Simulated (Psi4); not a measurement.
# S2O (Disulfur monoxide) at M06-L/def2-TZVP

Aim: the energy change on altering one bond length of S2O (Disulfur monoxide) at M06-L/def2-TZVP, from 2 runs. 

Program for the calculation: Psi4 1.11.

**The experiment to reproduce.**

From NIST CCCBDB, for the gas: dipole moment 1.47 D.

How close the calculation comes is told below.

### 1 Starting point

The species is S2O (3 atoms), meant as a singlet with charge 0. As SMILES, `O=S=S`. The coordinates come from a PBE0-D4/def2-TZVP relaxation.

Bond lengths: O1–S2 1.453 Å, S2–S3 1.880 Å. Angles: O1–S2–S3 117.8°.

### 2 A single-point energy at M06-L/def2-TZVP

Input file os2.dat:

```
memory 2200 mb

molecule geom {
  0 1
  O      0.451630     1.204020     0.493170
  S      0.529120    -0.205510     0.148940
  S     -0.980740    -0.998510    -0.642110
  symmetry c1
}

set {
  basis def2-TZVP
  reference rks
  puream true
  e_convergence 1e-09
  d_convergence 1e-08
  scf_type pk
  dft_radial_points 99
  dft_spherical_points 590
}

result, w = energy("m06-l", return_wfn=True)
oeprop(w, "LOWDIN_CHARGES", "QUADRUPOLE", "MULLIKEN_CHARGES")
```

Launch:

```bash
psi4 -i os2.dat -o os2.out -n 1
```

os2.out:

```text
[...]
  Running in c1 symmetry.
[...]
  Nuclear repulsion =  142.341724241183556
[...]
  Multiplicity = 1
[...]
  Nalpha       = 20
  Nbeta        = 20
[...]
    Number of basis functions: 105
[...]
   @RKS iter   1:  -871.45153520805070    1.26699e-01   7.15163e-03 ADIIS/DIIS
[...]
   @RKS iter  13:  -871.63005152023231   -1.56888e-11   9.09230e-09 DIIS
[...]
    Orbital Energies [Eh]
    ---------------------
    Doubly Occupied:
       1A    -88.670481     2A    -88.553239     3A    -19.011808
       4A     -8.018484     5A     -7.916251     6A     -5.928456
       7A     -5.927482     8A     -5.922569     9A     -5.825792
      10A     -5.825070    11A     -5.817724    12A     -1.062073
      13A     -0.782856    14A     -0.574203    15A     -0.431479
      16A     -0.426291    17A     -0.419912    18A     -0.297183
      19A     -0.278223    20A     -0.256913
[...]
  @RKS Final Energy:  -871.63005152023231
   => Energetics <=
    Nuclear Repulsion Energy =            142.3417242411835559
    One-Electron Energy =               -1486.1727587252785270
    Two-Electron Energy =                 532.2139418503912793
    DFT Exchange-Correlation Energy =     -60.0129588865285939
    Empirical Dispersion Energy =           0.0000000000000000
    VV10 Nonlocal Energy =                  0.0000000000000000
    Total Energy =                       -871.6300515202323140
[...]
 Multipole Moments:
 ------------------------------------------------------------------------------------
     Multipole            Electronic (a.u.)      Nuclear  (a.u.)        Total (a.u.)
 ------------------------------------------------------------------------------------
 L = 1.  Multiply by 2.5417464519 to convert [e a0] to [Debye]
 Dipole X            :          0.1492888           -0.0060304            0.1432584
 Dipole Y            :         -0.4875655           -0.0124971           -0.5000625
 Dipole Z            :         -0.0000000            0.0000000           -0.0000000
 Magnitude           :                                                    0.5201784
 L = 2.  Multiply by 1.3450342976 to convert [e a0^2] to [Debye ang]
 Quadrupole XX       :       -122.1866485          100.3247424          -21.8619061
 Quadrupole XY       :        -78.1091859           77.6962495           -0.4129365
[...]
  Mulliken Charges: (a.u.)
   Center  Symbol    Alpha    Beta     Spin     Total
       1     O     4.19721  4.19721  0.00000 -0.39441
       2     S     7.73343  7.73343  0.00000  0.53315
       3     S     8.06937  8.06937  0.00000 -0.13874
   Total alpha = 20.00000, Total beta = 20.00000, Total charge = -0.00000
  Lowdin Charges: (a.u.)
   Center  Symbol    Alpha    Beta     Spin     Total
       1     O     4.14446  4.14446  0.00000 -0.28891
       2     S     7.84060  7.84060  0.00000  0.31881
       3     S     8.01495  8.01495  0.00000 -0.02989
[...]
```

It took 26 s on 1 thread of Intel Xeon Platinum 8259CL at 2.50GHz (Skylake/Cascade Lake), shared host; peak memory 0.94 GiB.

### 3 The distorted shape: energy and forces at M06-L/def2-TZVP

Input file input.dat:

```
memory 2200 MB

molecule {
  0 1
  O      0.412887     1.908753     0.665277
  S      0.529120    -0.205510     0.148940
  S     -0.980740    -0.998510    -0.642110
  symmetry c1
}

set {
  basis def2-TZVP
  puream true
  e_convergence 1e-09
  d_convergence 1e-08
  scf_type pk
  dft_radial_points 99
  dft_spherical_points 590
}

gradient("m06-l")
```

Launch:

```bash
psi4 -i input.dat -o output.dat -n 1
```

output.dat:

```text
[...]
  Running in c1 symmetry.
[...]
  Nuclear repulsion =  122.606837766228438
[...]
  Multiplicity = 1
[...]
  Nalpha       = 20
  Nbeta        = 20
[...]
    Number of basis functions: 105
[...]
   @RKS iter   1:  -870.80983841885620    1.67837e-01   1.08004e-02 ADIIS/DIIS
[...]
   @RKS iter  18:  -871.48692507790531   -8.61746e-11   5.70114e-09 DIIS
[...]
    Orbital Energies [Eh]
    ---------------------
    Doubly Occupied:
       1A    -88.666241     2A    -88.606188     3A    -19.000019
       4A     -8.016813     5A     -7.966294     6A     -5.925809
       7A     -5.924376     8A     -5.922806     9A     -5.876020
      10A     -5.874263    11A     -5.869003    12A     -0.860987
      13A     -0.823432    14A     -0.615937    15A     -0.407702
      16A     -0.380961    17A     -0.380164    18A     -0.269534
      19A     -0.259332    20A     -0.237449
[...]
  @RKS Final Energy:  -871.48692507790531
   => Energetics <=
    Nuclear Repulsion Energy =            122.6068377662284377
    One-Electron Energy =               -1446.7079084064621384
    Two-Electron Energy =                 512.3462605095007802
    DFT Exchange-Correlation Energy =     -59.7321149471723487
    Empirical Dispersion Energy =           0.0000000000000000
    VV10 Nonlocal Energy =                  0.0000000000000000
    Total Energy =                       -871.4869250779053118
[...]
 Multipole Moments:
 ------------------------------------------------------------------------------------
     Multipole            Electronic (a.u.)      Nuclear  (a.u.)        Total (a.u.)
 ------------------------------------------------------------------------------------
 L = 1.  Multiply by 2.5417464519 to convert [e a0] to [Debye]
 Dipole X            :         -0.3122759           -0.0062024           -0.3184783
 Dipole Y            :         -1.4294700           -0.0173736           -1.4468436
 Dipole Z            :         -0.0000000            0.0000000           -0.0000000
 Magnitude           :                                                    1.4814806
[...]
  -Total Gradient:
     Atom            X                  Y                   Z
    ------   -----------------  -----------------  -----------------
       1        0.005565673988     0.093818922042    -0.000000000000
       2        0.004647240406    -0.086048208500     0.000000000000
       3       -0.010197651277    -0.007813059844    -0.000000000000
[...]
```

Wall time 39 s (1 thread of Intel Xeon Platinum 8259CL at 2.50GHz (Skylake/Cascade Lake), shared host); peak memory 0.93 GiB.

### 4 Results

Level: M06-L/def2-TZVP.

| quantity | value |
| --- | --- |
| first shape: total energy | -871.63005 Eh |
| first shape: dipole moment | 1.32 D |
| first shape: HOMO energy | -6.99 eV |
| first shape: LUMO energy | -4.60 eV |
| first shape: HOMO–LUMO gap | 2.40 eV |
| distorted shape: total energy | -871.48693 Eh |
| distorted shape: dipole moment | 3.77 D |
| distorted shape: HOMO energy | -6.46 eV |
| distorted shape: LUMO energy | -5.96 eV |
| distorted shape: HOMO–LUMO gap | 0.50 eV |
| distorted shape: largest force on an atom | 4.833 eV/Å |
| energy change with the O1–S2 bond stretched from 1.453 to 2.180 Å | 3.895 eV |

What this shows: With the O1–S2 bond stretched from 1.453 to 2.180 Å the energy rises by 3.89 eV (90 kcal/mol). The first shape isn't relaxed at this level, so the change isn't measured from a minimum. A restricted reference can't describe the breaking bond well at this length. Mulliken charges (first shape) run from -0.39 on O1 to +0.53 on S2. The measured dipole moment is 1.47 D (NIST CCCBDB); the computed value is 0.15 D (10 %) too low.
